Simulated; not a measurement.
## Grey tin (α-Sn): properties by level of theory

Reference values: lattice constant a 6.477 Å (measured, static lattice: zero-point anharmonic expansion removed; as tabulated in Mejia-Rodriguez and Trickey (2018), arXiv:1807.09216); bulk modulus 42.8 GPa (measured, 0 K value with the zero-point phonon effect removed; as tabulated in Mejia-Rodriguez and Trickey (2018), arXiv:1807.09216); cohesive energy 3.16 eV/atom (measured, static lattice: zero-point vibration energy added; as tabulated in Mejia-Rodriguez and Trickey (2018), arXiv:1807.09216); band gap 0 eV (measured, temperature not stated, not corrected to a static lattice; as tabulated in Das et al. (2018), arXiv:1807.05623).

```json
[
 {"level (code)": "PBEsol", "lattice constant a (Å)": "6.539", "bulk modulus B0 (GPa)": "?", "cohesive energy (eV/atom)": "3.54", "band gap (eV)": "0.00"},
 {"level (code)": "PBEsol-D3(BJ)", "lattice constant a (Å)": "?", "bulk modulus B0 (GPa)": "45.4", "cohesive energy (eV/atom)": "?", "band gap (eV)": "0.00"},
 {"level (code)": "r²SCANh", "lattice constant a (Å)": "6.542", "bulk modulus B0 (GPa)": "45.1", "cohesive energy (eV/atom)": "3.23", "band gap (eV)": "0.00"}
]
```

**Question.** What belongs in the gaps?

**Answer.** 
- PBEsol, bulk modulus B0 (GPa): 41.0
- PBEsol-D3(BJ), lattice constant a (Å): 6.469
- PBEsol-D3(BJ), cohesive energy (eV/atom): 3.86

Differences from the reference values (errors of the level alone only where the reference is corrected to a static lattice):

```csv
level,lattice constant a (%),bulk modulus (%)
PBEsol,+0.96,-4.2
PBEsol-D3(BJ),-0.12,+6.1
r²SCANh,+1.00,+5.4
```

Nearest: lattice constant a, PBEsol-D3(BJ); bulk modulus, not ranked (one source).

Computed values are for a static lattice. Levels without +SOC have no spin–orbit coupling; where heavier elements are present it shifts gaps, mostly down, and can invert bands. A gap of zero means that the bands touch or overlap; how far they overlap is not shown.  Band gaps are at the level's own relaxed cell, but PBEsol's is at the measured cell. K meshes differ between the levels. The program's density-functional and Hartree–Fock values are scalar-relativistic unless marked +SOC, with PAW data made under PBE.

The program's density-functional and Hartree–Fock values are scalar-relativistic unless marked +SOC, with PAW data made under PBE.

Differences are worked out from the printed values.

Free atoms are spin-polarised, in the lowest state found; at levels without +SOC their spin–orbit coupling is left out.

The computed numbers hold no vibrational or temperature effects.
